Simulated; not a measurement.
In PBEsol (plane waves, PAW), Ge in the diamond structure (Fd-3m) relaxes to a = 5.676 Å. Ge has 4 nearest neighbours from 2.46 Å (tetrahedral).

Electronic character: no gap, with almost no states at the Fermi level (zero-gap or semimetallic).

Measured, for comparison: gap (eV) 0.79 [static lattice; as given in Anna Miglio, Véronique Brousseau-Couture, Emile Godbout et al., npj Computational Materials (2020), arXiv:2011.12765] against 0.00 (no spin–orbit coupling); a (Å) 5.644 [static lattice; 0 K; as given in Daniel Mejia-Rodriguez, S. B. Trickey, Physical review. B. (2018), arXiv:1807.09216] against 5.676. The calculation is for a static lattice.

The PBEsol relaxation kept the symmetry of its start. Scalar-relativistic: spin–orbit coupling is off unless named, which matters more the heavier the elements.

Potentials: the earlier of the program's two PAW sets. The files were generated under PBE; for other functionals the program regenerates the frozen cores, and for LDA and PBEsol the local potential too.
